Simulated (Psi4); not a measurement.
**doublet CH2O+ at 3 levels**

Wanted: a comparison of 3 runs (U-wB97X/def2-TZVPP, UB2PLYP/def2-TZVPP, UCAM-B3LYP/def2-TZVPP) of doublet CH2O+. 

The results are computed with Psi4 1.11.

2 further runs of the same task are left out: 2 set aside as unsound or not needed.

**Experimental background.**

Formaldehyde is a planar molecule in its electronic ground state, X̃ ¹A₁. The ground-state rotational constants from earlier work, based on microwave frequencies and combination differences, are A″ = 281970.572 ± 0.024 MHz, B″ = 38836.0455 ± 0.0013 MHz and C″ = 34002.2034 ± 0.0012 MHz, as quoted in [1]. A fit to the Doppler-limited ultraviolet 2₀¹4₀³ band of the vapour at 293 K and 50 Pa gives 281970.85 ± 0.27, 38836.53 ± 0.27 and 34002.67 ± 0.16 MHz [1]. The two sets differ by less than 0.5 MHz, though for C″ this is about three times the fit uncertainty; the earlier set is the more precise. All these constants include zero-point motion. Those of the equilibrium structure are higher, by roughly 1 % for A and less for B and C.

The near-ultraviolet absorption leads to the Ã ¹A₂ state, which is pyramidal at equilibrium. Laser absorption at 293 K places the origin of the 2₀¹4₀³ band at 30340.08 cm⁻¹ and that of the 2₀²4₀¹ band at 919120592 ± 48 MHz, where the uncertainty is that of the fit only and the absolute accuracy is about 600 MHz [1]. Both upper levels carry quanta of C=O stretching and out-of-plane bending, so neither origin is a vertical or a 0–0 excitation energy. The upper-state constants A′, B′ and C′ are 246402.8 ± 4.0, 33158.0 ± 1.9 and 30268.8 ± 2.3 MHz for the level 2¹4³, and 259111.6 ± 4.3, 32952.3 ± 3.3 and 29764.4 ± 3.9 MHz for 2²4¹ [1]. Data at the high-wavenumber end were excluded from the 2₀¹4₀³ fit because line positions there were strongly perturbed [1].

Dual-comb spectroscopy of the vapour, at a resolution of 50 GHz, identified individual rovibronic transitions at 873.8, 874.6 and 875.4 THz (each ± 0.1 THz) in the 4₀³ band, and at 884.5 ± 0.2, 885.3 ± 0.2 and 886.2 ± 0.1 THz in the 2₀¹4₀¹ band [2]. These are not band maxima.

Photoionization of the gas, made by pyrolysis of paraformaldehyde, gives an appearance energy of 10.88 ± 0.04 eV for H₂CO⁺, from a linear extrapolation at threshold [3]. The source finds it in excellent agreement with the literature ionization energy [3].

The vibrational frequencies come from molecules in cold solids. In an argon matrix at 11 K, formaldehyde from irradiated methanol ice has its C=O stretch at 1742.1 cm⁻¹ and its CH₂ scissoring mode at 1499.1 cm⁻¹ [5]. Formaldehyde ice at 15 K absorbs near 1727 cm⁻¹ and at 1499 and 1253 cm⁻¹ [4]; the last band is probably the CH₂ rock. Formaldehyde formed from OCS and hydrogen atoms on amorphous water ice at 10 K has bands at 1720 and 1500 cm⁻¹ [6]. The C=O stretch is thus 15 to 22 cm⁻¹ lower in the ices than in argon, presumably through stronger intermolecular interactions, while the scissoring mode hardly moves. For the C=O stretch, the argon value is the closest of these to the free molecule. Harmonic frequencies for both modes lie higher than the observed fundamentals, by roughly 30 cm⁻¹, because of anharmonicity.

Sources

[1] "Spectroscopy of formaldehyde in the 30140-30790cm^-1 range" (2008, arXiv:0804.0207)
[2] "Broadband near-ultraviolet dual comb spectroscopy" (2023, arXiv:2312.07038)
[3] "Experimental Characterization of the Isomer-Selective Generation of the Astrochemically Relevant Hydroxymethylene Radical Cation (HCOH•+/DCOH•+)" (2024, doi:10.1021/acs.jpclett.4c02374)
[4] "H-atom addition and abstraction reactions in mixed CO, H2CO and CH3OH ices: an extended view on complex organic molecule formation" (2016, arXiv:1606.01049)
[5] "VIZSLA -- Versatile Ice Zigzag Sublimation Setup for Laboratory Astrochemistry" (2021, arXiv:2107.00445)
[6] "Successive H-atom addition to solid OCS on compact amorphous solid water" (2021, arXiv:2109.02296)

The runs below aren't set against these values.

### 1 Starting point

CH2O+ has 4 atoms, charge +1, and is taken as a doublet. SMILES of the parent species: `C=O`. The shape is that of a PBE0-D4/def2-TZVP optimisation. That shape belongs to the parent species and isn't relaxed for this state.

Bond lengths: C1–O2 1.195 Å, C1–H3 1.109 Å, C1–H4 1.109 Å. Angles: O2–C1–H3 122.0°, O2–C1–H4 122.0°, H3–C1–H4 116.0°.

### 2 The energy at U-wB97X/def2-TZVPP (run 1)

Contents of job.dat:

```
memory 1600 mb

molecule {
  1 2
  C
  O 1 r2
  H 1 r3 2 a3
  H 1 r4 3 a4 2 d4

  r2 = 1.195366
  r3 = 1.108684
  a3 = 122.0273
  r4 = 1.108774
  a4 = 115.9503
  d4 = 179.9965
  symmetry c1
  no_reorient
  no_com
}

set {
  basis                def2-TZVPP
  reference            uks
  puream               true
  e_convergence        1e-09
  d_convergence        1e-08
  scf_type             pk
  dft_radial_points    99
  dft_spherical_points 590
  maxiter              200
}

result, w = energy("wb97x", return_wfn=True)
oeprop(w, "DIPOLE", "WIBERG_LOWDIN_INDICES", "MULLIKEN_CHARGES", title="WB97X")
print_variables()
```

The run is started by

```console
psi4 -n 1 job.dat job.out
```

job.out:

```text
[...]
  Running in c1 symmetry.
[...]
  Nuclear repulsion =   31.458071317381854
[...]
  Multiplicity = 2
[...]
  Nalpha       = 8
  Nbeta        = 7
[...]
    Number of basis functions: 90
[...]
   @UKS iter   1:  -114.08370823264356   -2.04559e-01   2.56554e-03 ADIIS/DIIS
[...]
   @UKS iter  13:  -114.12130943407674   -2.18847e-12   2.88520e-09 DIIS
[...]
   @S^2 Observed:                7.593347344E-01
[...]
  @UKS Final Energy:  -114.12130943407674
   => Energetics <=
    Nuclear Repulsion Energy =             31.4580713173818545
    One-Electron Energy =                -211.8152904925438520
    Two-Electron Energy =                  76.3884265004794969
    DFT Exchange-Correlation Energy =     -10.1525167593942509
    Empirical Dispersion Energy =           0.0000000000000000
    VV10 Nonlocal Energy =                  0.0000000000000000
    Total Energy =                       -114.1213094340767356
[...]
 Multipole Moments:
 ------------------------------------------------------------------------------------
     Multipole            Electronic (a.u.)      Nuclear  (a.u.)        Total (a.u.)
 ------------------------------------------------------------------------------------
 L = 1.  Multiply by 2.5417464519 to convert [e a0] to [Debye]
 Dipole X            :          0.0000339           -0.0000532           -0.0000194
 Dipole Y            :          0.0000506           -0.0001107           -0.0000600
 Dipole Z            :          0.8464650           -2.2199749           -1.3735099
 Magnitude           :                                                    1.3735099
[...]
```

It took 25 s on 1 thread of Intel Xeon Platinum 8375C at 2.90GHz (Ice Lake), shared host; peak memory 0.94 GiB.

### 3 The energy at UB2PLYP/def2-TZVPP (density fitting for correlation) (run 2)

Contents of job.inp:

```
memory 1600 mb

molecule m {
  1 2
  C
  O 1 1.195366
  H 1 1.108684 2 122.0273
  H 1 1.108774 3 115.9503 2 179.9965
  units angstrom
  symmetry c1
}

set reference uks
set puream true
set e_convergence 1e-09
set d_convergence 1e-08
set scf_type pk
set dft_radial_points 99
set dft_spherical_points 590
set num_frozen_docc 2
set maxiter 200

energy("b2plyp/def2-TZVPP")
```

The run is started by

```console
psi4 -n 1 job.inp job.out
```

job.out:

```text
[...]
  Running in c1 symmetry.
[...]
  Nuclear repulsion =   31.458071317381854
[...]
  Multiplicity = 2
[...]
  Nalpha       = 8
  Nbeta        = 7
[...]
    Number of basis functions: 90
[...]
   @UKS iter   1:  -113.91847609942435   -1.71670e-01   2.36023e-03 ADIIS/DIIS
[...]
   @UKS iter  13:  -113.95735754434651   -3.55271e-12   3.91716e-09 DIIS
[...]
   @S^2 Observed:                7.666027358E-01
[...]
  @UKS Final Energy:  -113.95735754434651
   => Energetics <=
    Nuclear Repulsion Energy =             31.4580713173818545
    One-Electron Energy =                -211.7272877557776667
    Two-Electron Energy =                  73.1830555443848283
    DFT Exchange-Correlation Energy =      -6.8711966503355377
    Empirical Dispersion Energy =           0.0000000000000000
    VV10 Nonlocal Energy =                  0.0000000000000000
    Total Energy =                       -113.9573575443465074
[...]
 Multipole Moments:
 ------------------------------------------------------------------------------------
     Multipole            Electronic (a.u.)      Nuclear  (a.u.)        Total (a.u.)
 ------------------------------------------------------------------------------------
 L = 1.  Multiply by 2.5417464519 to convert [e a0] to [Debye]
 Dipole X            :          0.0000353           -0.0000532           -0.0000180
 Dipole Y            :          0.0000578           -0.0001107           -0.0000529
 Dipole Z            :          0.8527241           -2.2199749           -1.3672508
 Magnitude           :                                                    1.3672508
[...]
```

Wall time 19 s (1 thread of Intel Xeon Platinum 8375C at 2.90GHz (Ice Lake), shared host); peak memory 0.89 GiB.

### 4 Energy and gradient at UCAM-B3LYP/def2-TZVPP (run 3)

Contents of calc.dat:

```
memory 1.6 GB

molecule {
  1 2
  C
  O 1 R2
  H 1 R3 2 A3
  H 1 R4 3 A4 2 D4

  R2 = 1.195366
  R3 = 1.108684
  A3 = 122.0273
  R4 = 1.108774
  A4 = 115.9503
  D4 = 179.9965
  units angstrom
  symmetry c1
  no_reorient
  no_com
}

set basis def2-TZVPP
set reference uks
set puream true
set e_convergence 1e-09
set d_convergence 1e-08
set scf_type pk
set dft_radial_points 99
set dft_spherical_points 590
set maxiter 200

result, w = gradient('cam-b3lyp', return_wfn=True)
oeprop(w, 'LOWDIN_CHARGES', 'MULLIKEN_CHARGES', 'DIPOLE')
print_variables()
```

The run is started by

```console
psi4 -i calc.dat -o calc.out -n 1
```

calc.out:

```text
[...]
  Running in c1 symmetry.
[...]
  Nuclear repulsion =   31.458071317381854
[...]
  Multiplicity = 2
[...]
  Nalpha       = 8
  Nbeta        = 7
[...]
    Number of basis functions: 90
[...]
   @UKS iter   1:  -114.07830651988924   -1.45342e-01   2.36867e-03 ADIIS/DIIS
[...]
   @UKS iter  12:  -114.10487732320952   -6.25135e-11   5.15765e-09 DIIS
[...]
   @S^2 Observed:                7.592532143E-01
[...]
  @UKS Final Energy:  -114.10487732320952
   => Energetics <=
    Nuclear Repulsion Energy =             31.4580713173818545
    One-Electron Energy =                -211.8129909654504104
    Two-Electron Energy =                  76.7504414644967881
    DFT Exchange-Correlation Energy =     -10.5003991396377643
    Empirical Dispersion Energy =           0.0000000000000000
    VV10 Nonlocal Energy =                  0.0000000000000000
    Total Energy =                       -114.1048773232095215
[...]
  -Total Gradient:
     Atom            X                  Y                   Z
    ------   -----------------  -----------------  -----------------
       1        0.000005288907     0.000043545922    -0.017548076181
       2       -0.000001668430    -0.000001200480     0.021931486836
       3       -0.000002033012    -0.006914061263    -0.002179359693
       4       -0.000001587554     0.006871715721    -0.002204263601
[...]
```

It took 29 s on 1 thread of Intel Xeon Platinum 8375C at 2.90GHz (Ice Lake), shared host; peak memory 0.94 GiB.

### 5 The series

```csv
run,level,frozen core orbitals,fitting correlation,energy (Eh),HOMO energy (eV),LUMO energy (eV),⟨S²⟩,wall time
1,U-wB97X/def2-TZVPP,0,–,-114.121309,-21.66,-11.32,0.759,25 s
2,UB2PLYP/def2-TZVPP (density fitting for correlation),2,density fitting,-114.069047,-21.08,-11.40,0.767,19 s
3,UCAM-B3LYP/def2-TZVPP,0,–,-114.104877,-20.73,-12.48,0.759,29 s
```

### 6 Results

```
                                 quantity          value
                      run 3: total energy  -114.10488 Eh
run 3: HOMO energy (highest over α and β)      -20.73 eV
 run 3: LUMO energy (lowest over α and β)      -12.48 eV
                              run 3: ⟨S²⟩          0.759
          run 3: largest force on an atom     1.128 eV/Å
```

What this shows: Totals of different functionals can't be ranked against each other. All runs together took 73 s, the longest 29 s.
